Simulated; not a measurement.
# PF (triplet): from Hartree-Fock to the top rungs at distance F1–P2 = 1.897 Å, 6-31G

Aim: climb from Hartree-Fock through coupled cluster and multireference methods for PF (triplet) at one geometry and basis, and see what each rung misses.

Computed with an electronic-structure code, Gaussian basis. Level: 6-31G, core rule «outside noble gas», up to 6 orbitals frozen.

The runs, in order: UHF; CCSD(T) on ROHF; CCSD(T) on UHF; BCCD(T) on ROHF; CISD as a restricted active space (open shells left free, so some higher excitations enter); CCSDT(Q) on ROHF; CCSDT(Q) on UHF; CISDTQ; CCSDTQ on ROHF; CCSDTQ on UHF; CASSCF and MRCISD+Q, 4 electrons in 4 orbitals; CASSCF and NEVPT2, 4 electrons in 4 orbitals; CASSCF and MRCISD+Q, 12 electrons in 8 orbitals; CASSCF and MRCISD+Q(relaxed), 12 electrons in 8 orbitals; CASSCF and NEVPT2, 12 electrons in 8 orbitals; Full CI.

21 further runs of the same task are left out: 3 for a known fault of the program, 14 that didn't finish, 4 set aside as unsound or not needed. Runs told in other sessions of the task aren't counted.

## Step 1: The system

The geometry derives from a PBE0/def2-TZVP stationary point (not a proven minimum). One bond is set to the value named and the two fragments are kept rigid.

2 atoms, charge 0, spin multiplicity 3.

Atoms are counted from 1 here; the program's logs count them from 0.

No contacts short enough for the rule that draws bonds.

In the tables R marks a restricted open-shell determinant and U an unrestricted one; 'pair' is the active space of 4 electrons in 4 orbitals; 'valence' is the active space of 12 electrons in 8 orbitals; energies count from the table's Hartree-Fock row.

## Step 2: UHF

in.yaml reads:

```yaml
crystal:
  periodic: [false, false, false]
  atoms:
    - {symbol: F, position_ang: [0.000000, 0.000000, 0.000000]}
    - {symbol: P, position_ang: [0.000000, 0.000000, 1.897000]}
basis:
  gaussian: {orbitals: 6-31G}
magnetization: {spin_polarized: true, initial_magnetization: 2}
hamiltonian: {xc: hf}
output: {orbitals: {seedname: orbitals}}
```

Command:

```
> dft run in.yaml --threads 1 --pin off --events-out ev --progress --plain --max-ram 2393MiB
```

The log of the run:

```text
Functional definition: HF
  name "HF"
  cite "Fock, Z. Phys. 61, 126 (1930) doi:10.1007/BF01340294"
  parent pbe
  exchange = exact_x
  correlation = 0
217 factors; integrals over basis functions are off by at most 2.2e-4 eV
mean field evaluation 1: about -11973.6664 eV, gradient 1.7e1 eV
mean field evaluation 2: about -11973.6716 eV, gradient 1.7e1 eV
mean field evaluation 4: about -11975.1038 eV, gradient 1.9e0 eV
mean field evaluation 8: about -11975.1900 eV, gradient 3.2e-1 eV
mean field evaluation 16: about -11975.1997 eV, gradient 7.9e-6 eV
mean field -11975.19968629 eV, -440.0804713893 hartree, gradient 7.9e-6 eV, S^2 2.018120; 0 other end points of the search recorded, 0 dependent functions left out
reference -11975.19968629 eV, -440.0804713893 hartree; 13, 11 occupied and 9, 11 virtual orbitals, 217 factors
Total energy: -11975.19968629 eV, -440.0804713893 hartree
```

It took 0.12 s on 1 thread of Arm Neoverse V2, shared host.

From the report: ⟨S²⟩ of the determinant 2.018 (pure triplet: 2.00).

## Step 3: CCSD(T) on ROHF

in.yaml reads:

```yaml
crystal:
  periodic: [false, false, false]
  atoms:
    - {symbol: F, position_ang: [0.000000, 0.000000, 0.000000]}
    - {symbol: P, position_ang: [0.000000, 0.000000, 1.897000]}
basis:
  gaussian: {orbitals: 6-31G}
magnetization: {spin_polarized: false, initial_magnetization: 2}
correlation: {method: ccsd_t, electrons: outside_noble_gas}
```

Same command.

The log of the run, cut to the lines that bear on the results:

```text
Functional definition: HF
  name "HF"
  cite "Fock, Z. Phys. 61, 126 (1930) doi:10.1007/BF01340294"
  parent pbe
[...]
217 factors; integrals over basis functions are off by at most 2.2e-4 eV
[...]
mean field -11975.12683766 eV, -440.0777942513 hartree, gradient 3.0e-6 eV, S^2 2.000000; 1 other end points of the search recorded, 0 dependent functions left out
6 core orbitals not correlated: weight in the atoms' cores, before any rotation towards them, 1.000 or more for the frozen orbitals, at most 0.000 for the correlated occupied ones
reference -11975.12683766 eV, -440.0777942513 hartree; 7, 5 occupied and 9, 11 virtual orbitals, 217 factors
second order -4.40125079 eV of doubles, -0.03417841 eV of singles
cycle   1  -4.29973088 eV  change    1.4e-1 eV  update   9.3e-2
[...]
cycle  11  -4.57294869 eV  change   -1.3e-6 eV  update   9.3e-6
perturbative correction -0.09740070 eV, -0.0035794097 hartree
Total energy: -11979.79718704 eV, -440.2494264256 hartree
```

Wall time 0.33 s (1 thread of Arm Neoverse V2, shared host).

From the report: correlation -4.6703 eV; T1 0.027; largest double amplitude 0.10.

## Step 4: CCSD(T) on UHF

Changes to in.yaml since step 3:

```diff
@@ -7,3 +7,3 @@
   gaussian: {orbitals: 6-31G}
-magnetization: {spin_polarized: false, initial_magnetization: 2}
+magnetization: {spin_polarized: true, initial_magnetization: 2}
 correlation: {method: ccsd_t, electrons: outside_noble_gas}
```

Launched as before.

The log of the run, cut to the lines that bear on the results:

```text
Functional definition: HF
  name "HF"
  cite "Fock, Z. Phys. 61, 126 (1930) doi:10.1007/BF01340294"
  parent pbe
[...]
217 factors; integrals over basis functions are off by at most 2.2e-4 eV
[...]
mean field -11975.19968629 eV, -440.0804713893 hartree, gradient 3.5e-6 eV, S^2 2.018120; 0 other end points of the search recorded, 0 dependent functions left out
6 core orbitals not correlated: weight in the atoms' cores, before any rotation towards them, 1.000 or more for the frozen orbitals, at most 0.000 for the correlated occupied ones
reference -11975.19968629 eV, -440.0804713893 hartree; 7, 5 occupied and 9, 11 virtual orbitals, 217 factors
second order -4.36272710 eV of doubles, -0.00000000 eV of singles
cycle   1  -4.22900313 eV  change    1.3e-1 eV  update   8.9e-2
[...]
cycle  12  -4.50203197 eV  change    6.1e-8 eV  update   7.2e-6
perturbative correction -0.09400704 eV, -0.0034546952 hartree
Total energy: -11979.79572531 eV, -440.2493727078 hartree
```

Wall time 0.33 s (1 thread of Arm Neoverse V2, shared host).

From the report: ⟨S²⟩ of the determinant 2.018 (pure triplet: 2.00); correlation -4.5960 eV; T1 0.025; largest double amplitude 0.10.

## Step 5: BCCD(T) on ROHF

in.yaml reads:

```yaml
crystal:
  periodic: [false, false, false]
  atoms:
    - {symbol: F, position_ang: [0.000000, 0.000000, 0.000000]}
    - {symbol: P, position_ang: [0.000000, 0.000000, 1.897000]}
basis:
  gaussian: {orbitals: 6-31G}
magnetization: {spin_polarized: false, initial_magnetization: 2}
correlation: {method: bccd_t, electrons: outside_noble_gas}
```

Same command.

The log of the run, cut to the lines that bear on the results:

```text
Functional definition: HF
  name "HF"
  cite "Fock, Z. Phys. 61, 126 (1930) doi:10.1007/BF01340294"
  parent pbe
[...]
217 factors; integrals over basis functions are off by at most 2.2e-4 eV
[...]
mean field -11975.12683766 eV, -440.0777942513 hartree, gradient 3.0e-6 eV, S^2 2.000000; 1 other end points of the search recorded, 0 dependent functions left out
6 core orbitals not correlated: weight in the atoms' cores, before any rotation towards them, 1.000 or more for the frozen orbitals, at most 0.000 for the correlated occupied ones
reference -11975.12683766 eV, -440.0777942513 hartree; 7, 5 occupied and 9, 11 virtual orbitals, 217 factors
second order -4.40125079 eV of doubles, -0.03417841 eV of singles
cycle   1  -4.28948839 eV  change    1.5e-1 eV  update   9.3e-2
[...]
cycle  12  -4.53284073 eV  change    1.2e-6 eV  update   6.2e-6
perturbative correction -0.14076937 eV, -0.0051731788 hartree
Total energy: -11979.80044775 eV, -440.2495462544 hartree
```

Run time: 0.42 s. Hardware: 1 thread of Arm Neoverse V2, shared host.

From the report: correlation -4.6736 eV; largest double amplitude 0.10.

## Step 6: CISD as a restricted active space (open shells left free, so some higher excitations enter)

Changes to in.yaml since step 5:

```diff
@@ -8,2 +8,2 @@
 magnetization: {spin_polarized: false, initial_magnetization: 2}
-correlation: {method: bccd_t, electrons: outside_noble_gas}
+correlation: {active_space: {ras: {orbitals: [5, 2, 9], electrons: 12, max_holes: 2, max_particles: 2}, fixed_orbitals: true}}
```

Same command.

The log of the run:

```text
Functional definition: HF
  name "HF"
  cite "Fock, Z. Phys. 61, 126 (1930) doi:10.1007/BF01340294"
  parent pbe
  exchange = exact_x
  correlation = 0
217 factors; integrals over basis functions are off by at most 2.2e-4 eV
mean field evaluation 1: about -11973.3429 eV, gradient 2.6e1 eV
mean field evaluation 2: about -11973.3451 eV, gradient 2.6e1 eV
mean field evaluation 4: about -11975.0872 eV, gradient 2.3e0 eV
mean field evaluation 8: about -11975.1263 eV, gradient 3.2e-1 eV
mean field -11975.12683766 eV, -440.0777942513 hartree, gradient 3.0e-6 eV, S^2 2.000000; 0 other end points of the search recorded, 0 dependent functions left out
reference -11975.12683766 eV, -440.0777942513 hartree; 13, 11 occupied and 9, 11 virtual orbitals, 217 factors
state -11979.47433275 eV, -440.2375617492 hartree
Total energy: -11979.47433275 eV, -440.2375617492 hartree
```

Wall time 0.75 s (1 thread of Arm Neoverse V2, shared host).

From the report: 4,794 determinants.

## Step 7: CCSDT(Q) on ROHF

Changes to in.yaml since step 6:

```diff
@@ -8,2 +8,2 @@
 magnetization: {spin_polarized: false, initial_magnetization: 2}
-correlation: {active_space: {ras: {orbitals: [5, 2, 9], electrons: 12, max_holes: 2, max_particles: 2}, fixed_orbitals: true}}
+correlation: {method: ccsdt_q, electrons: outside_noble_gas}
```

The command is unchanged.

The log of the run, cut to the lines that bear on the results:

```text
Functional definition: HF
  name "HF"
  cite "Fock, Z. Phys. 61, 126 (1930) doi:10.1007/BF01340294"
  parent pbe
[...]
385 factors; integrals over basis functions are off by at most 2.7e-8 eV
[...]
mean field -11975.12697348 eV, -440.0777992429 hartree, gradient 3.0e-6 eV, S^2 2.000000; 1 other end points of the search recorded, 0 dependent functions left out
6 core orbitals not correlated: weight in the atoms' cores, before any rotation towards them, 1.000 or more for the frozen orbitals, at most 0.000 for the correlated occupied ones
reference -11975.12697348 eV, -440.0777992429 hartree; 7, 5 occupied and 9, 11 virtual orbitals, 385 factors
second order -4.40133068 eV of doubles, -0.03417808 eV of singles
cycle   1  -4.29978360 eV  change    1.4e-1 eV  update   9.9e-2
[...]
cycle  20  -4.68829992 eV  change   -6.1e-7 eV  update   3.3e-7
perturbative correction -0.01387099 eV, -0.0005097496 hartree
Total energy: -11979.82914440 eV, -440.2506008368 hartree
```

Wall time 3.6 s (1 thread of Arm Neoverse V2, shared host).

From the report: correlation -4.7022 eV; T1 0.027; largest double amplitude 0.11.

## Step 8: CCSDT(Q) on UHF

Changes to in.yaml since step 7:

```diff
@@ -7,3 +7,3 @@
   gaussian: {orbitals: 6-31G}
-magnetization: {spin_polarized: false, initial_magnetization: 2}
+magnetization: {spin_polarized: true, initial_magnetization: 2}
 correlation: {method: ccsdt_q, electrons: outside_noble_gas}
```

The command is unchanged.

The log of the run, cut to the lines that bear on the results:

```text
Functional definition: HF
  name "HF"
  cite "Fock, Z. Phys. 61, 126 (1930) doi:10.1007/BF01340294"
  parent pbe
[...]
385 factors; integrals over basis functions are off by at most 2.7e-8 eV
[...]
mean field -11975.19981893 eV, -440.0804762637 hartree, gradient 3.5e-6 eV, S^2 2.018117; 0 other end points of the search recorded, 0 dependent functions left out
6 core orbitals not correlated: weight in the atoms' cores, before any rotation towards them, 1.000 or more for the frozen orbitals, at most 0.000 for the correlated occupied ones
reference -11975.19981893 eV, -440.0804762637 hartree; 7, 5 occupied and 9, 11 virtual orbitals, 385 factors
second order -4.36281271 eV of doubles, -0.00000000 eV of singles
cycle   1  -4.22905986 eV  change    1.3e-1 eV  update   9.5e-2
[...]
cycle  20  -4.61584407 eV  change   -6.9e-7 eV  update   3.9e-7
perturbative correction -0.01886451 eV, -0.0006932579 hartree
Total energy: -11979.83452751 eV, -440.2507986625 hartree
```

Run time: 3 s. Hardware: 1 thread of Arm Neoverse V2, shared host.

From the report: ⟨S²⟩ of the determinant 2.018 (pure triplet: 2.00); correlation -4.6347 eV; T1 0.025; largest double amplitude 0.11.

## Step 9: CISDTQ

in.yaml reads:

```yaml
crystal:
  periodic: [false, false, false]
  atoms:
    - {symbol: F, position_ang: [0.000000, 0.000000, 0.000000]}
    - {symbol: P, position_ang: [0.000000, 0.000000, 1.897000]}
basis:
  gaussian: {orbitals: 6-31G}
magnetization: {spin_polarized: false, initial_magnetization: 2}
correlation: {active_space: {ras: {orbitals: [5, 2, 9], electrons: 12, max_holes: 4, max_particles: 4}, fixed_orbitals: true}}
```

Launched as before.

The log of the run:

```text
Functional definition: HF
  name "HF"
  cite "Fock, Z. Phys. 61, 126 (1930) doi:10.1007/BF01340294"
  parent pbe
  exchange = exact_x
  correlation = 0
217 factors; integrals over basis functions are off by at most 2.2e-4 eV
mean field evaluation 1: about -11973.3429 eV, gradient 2.6e1 eV
mean field evaluation 2: about -11973.3451 eV, gradient 2.6e1 eV
mean field evaluation 4: about -11975.0872 eV, gradient 2.3e0 eV
mean field evaluation 8: about -11975.1263 eV, gradient 3.2e-1 eV
mean field -11975.12683766 eV, -440.0777942513 hartree, gradient 3.0e-6 eV, S^2 2.000000; 0 other end points of the search recorded, 0 dependent functions left out
reference -11975.12683766 eV, -440.0777942513 hartree; 13, 11 occupied and 9, 11 virtual orbitals, 217 factors
state -11979.81568584 eV, -440.2501062438 hartree
Total energy: -11979.81568584 eV, -440.2501062438 hartree
```

Run time: 15 s. Hardware: 1 thread of Arm Neoverse V2, shared host.

From the report: 530,804 determinants.

## Step 10: CCSDTQ on ROHF

Changes to in.yaml since step 9:

```diff
@@ -8,2 +8,2 @@
 magnetization: {spin_polarized: false, initial_magnetization: 2}
-correlation: {active_space: {ras: {orbitals: [5, 2, 9], electrons: 12, max_holes: 4, max_particles: 4}, fixed_orbitals: true}}
+correlation: {method: ccsdtq, electrons: outside_noble_gas}
```

The command is unchanged.

The log of the run, cut to the lines that bear on the results:

```text
Functional definition: HF
  name "HF"
  cite "Fock, Z. Phys. 61, 126 (1930) doi:10.1007/BF01340294"
  parent pbe
[...]
385 factors; integrals over basis functions are off by at most 2.7e-8 eV
[...]
mean field -11975.12697348 eV, -440.0777992429 hartree, gradient 3.0e-6 eV, S^2 2.000000; 1 other end points of the search recorded, 0 dependent functions left out
6 core orbitals not correlated: weight in the atoms' cores, before any rotation towards them, 1.000 or more for the frozen orbitals, at most 0.000 for the correlated occupied ones
reference -11975.12697348 eV, -440.0777992429 hartree; 7, 5 occupied and 9, 11 virtual orbitals, 385 factors
second order -4.40133068 eV of doubles, -0.03417808 eV of singles
cycle   1  -4.29978360 eV  change    1.4e-1 eV  update   9.9e-2
[...]
cycle  21  -4.70241347 eV  change    4.3e-7 eV  update   1.2e-6
Total energy: -11979.82938696 eV, -440.2506097506 hartree
```

Run time: 47 s. Hardware: 1 thread of Arm Neoverse V2, shared host; peak memory 0.6 GiB.

From the report: correlation -4.7024 eV; T1 0.026; largest double amplitude 0.11.

## Step 11: CCSDTQ on UHF

Changes to in.yaml since step 10:

```diff
@@ -7,3 +7,3 @@
   gaussian: {orbitals: 6-31G}
-magnetization: {spin_polarized: false, initial_magnetization: 2}
+magnetization: {spin_polarized: true, initial_magnetization: 2}
 correlation: {method: ccsdtq, electrons: outside_noble_gas}
```

Same command.

The log of the run, cut to the lines that bear on the results:

```text
Functional definition: HF
  name "HF"
  cite "Fock, Z. Phys. 61, 126 (1930) doi:10.1007/BF01340294"
  parent pbe
[...]
385 factors; integrals over basis functions are off by at most 2.7e-8 eV
[...]
mean field -11975.19981893 eV, -440.0804762637 hartree, gradient 3.5e-6 eV, S^2 2.018117; 0 other end points of the search recorded, 0 dependent functions left out
6 core orbitals not correlated: weight in the atoms' cores, before any rotation towards them, 1.000 or more for the frozen orbitals, at most 0.000 for the correlated occupied ones
reference -11975.19981893 eV, -440.0804762637 hartree; 7, 5 occupied and 9, 11 virtual orbitals, 385 factors
second order -4.36281271 eV of doubles, -0.00000000 eV of singles
cycle   1  -4.22905986 eV  change    1.3e-1 eV  update   9.5e-2
[...]
cycle  22  -4.62972916 eV  change    2.7e-7 eV  update   8.0e-7
Total energy: -11979.82954808 eV, -440.2506156720 hartree
```

It took 48 s on 1 thread of Arm Neoverse V2, shared host; peak memory 0.61 GiB.

From the report: ⟨S²⟩ of the determinant 2.018 (pure triplet: 2.00); correlation -4.6297 eV; T1 0.024; largest double amplitude 0.11.

## Step 12: CASSCF and MRCISD+Q, 4 electrons in 4 orbitals

in.yaml reads:

```yaml
crystal:
  periodic: [false, false, false]
  atoms:
    - {symbol: F, position_ang: [0.000000, 0.000000, 0.000000]}
    - {symbol: P, position_ang: [0.000000, 0.000000, 1.897000]}
basis:
  gaussian: {orbitals: 6-31G}
magnetization: {spin_polarized: false, initial_magnetization: 2}
correlation: {method: fic_mrcisd_q, electrons: outside_noble_gas, active_space: {window: {electrons: 4, orbitals: 4}}}
```

The command is unchanged.

The log of the run, cut to the lines that bear on the results:

```text
Functional definition: HF
  name "HF"
  cite "Fock, Z. Phys. 61, 126 (1930) doi:10.1007/BF01340294"
  parent pbe
[...]
217 factors; integrals over basis functions are off by at most 2.2e-4 eV
[...]
mean field -11975.12683766 eV, -440.0777942513 hartree, gradient 3.0e-6 eV, S^2 2.000000; 0 other end points of the search recorded, 0 dependent functions left out
reference -11975.12683766 eV, -440.0777942513 hartree; 13, 11 occupied and 9, 11 virtual orbitals, 217 factors
state -11975.99985781 eV, -440.1098771502 hartree
contracted CI cycle   1: correlation 0.00000000 eV, 0.0000000000 hartree, residual 1.94e1 eV
contracted CI cycle   2: correlation -3.32007780 eV, -0.1220106087 hartree, residual 3.67e0 eV
contracted CI cycle   3: correlation -3.52835681 eV, -0.1296647211 hartree, residual 1.27e0 eV
contracted CI cycle   4: correlation -3.55613431 eV, -0.1306855256 hartree, residual 5.16e-1 eV
contracted CI cycle   5: correlation -3.56211084 eV, -0.1309051590 hartree, residual 2.59e-1 eV
contracted CI cycle   6: correlation -3.56325390 eV, -0.1309471656 hartree, residual 1.01e-1 eV
contracted CI cycle   7: correlation -3.56342739 eV, -0.1309535412 hartree, residual 4.10e-2 eV
contracted CI cycle   8: correlation -3.56345795 eV, -0.1309546641 hartree, residual 1.65e-2 eV
contracted CI cycle   9: correlation -3.56346172 eV, -0.1309548028 hartree, residual 5.34e-3 eV
contracted CI cycle  10: correlation -3.56346216 eV, -0.1309548191 hartree, residual 1.95e-3 eV
contracted CI cycle  11: correlation -3.56346223 eV, -0.1309548217 hartree, residual 1.02e-3 eV
state -11975.99985781 eV, -440.1098771502 hartree; corrected -11979.75334079 eV, -440.2478151057 hartree
Total energy: -11979.75334079 eV, -440.2478151057 hartree
```

Run time: 0.51 s. Hardware: 1 thread of Arm Neoverse V2, shared host.

From the report: 10 determinants; active occupations 1.94, 1.00, 1.00, 0.06.

## Step 13: CASSCF and NEVPT2, 4 electrons in 4 orbitals

in.yaml reads:

```yaml
crystal:
  periodic: [false, false, false]
  atoms:
    - {symbol: F, position_ang: [0.000000, 0.000000, 0.000000]}
    - {symbol: P, position_ang: [0.000000, 0.000000, 1.897000]}
basis:
  gaussian: {orbitals: 6-31G}
magnetization: {spin_polarized: false, initial_magnetization: 2}
correlation: {method: sc_nevpt2, electrons: outside_noble_gas, active_space: {window: {electrons: 4, orbitals: 4}}}
```

Launched as before.

The log of the run:

```text
Functional definition: HF
  name "HF"
  cite "Fock, Z. Phys. 61, 126 (1930) doi:10.1007/BF01340294"
  parent pbe
  exchange = exact_x
  correlation = 0
217 factors; integrals over basis functions are off by at most 2.2e-4 eV
mean field evaluation 1: about -11973.3429 eV, gradient 2.6e1 eV
mean field evaluation 2: about -11973.3451 eV, gradient 2.6e1 eV
mean field evaluation 4: about -11975.0872 eV, gradient 2.3e0 eV
mean field evaluation 8: about -11975.1263 eV, gradient 3.2e-1 eV
mean field -11975.12683766 eV, -440.0777942513 hartree, gradient 3.0e-6 eV, S^2 2.000000; 0 other end points of the search recorded, 0 dependent functions left out
reference -11975.12683766 eV, -440.0777942513 hartree; 13, 11 occupied and 9, 11 virtual orbitals, 217 factors
state -11975.99985781 eV, -440.1098771502 hartree
state -11975.99985781 eV, -440.1098771502 hartree; corrected -11979.56014658 eV, -440.2407153491 hartree
Total energy: -11979.56014658 eV, -440.2407153491 hartree
```

Wall time 0.18 s (1 thread of Arm Neoverse V2, shared host).

From the report: 10 determinants; active occupations 1.94, 1.00, 1.00, 0.06.

(Continued in part 2 of 2.)
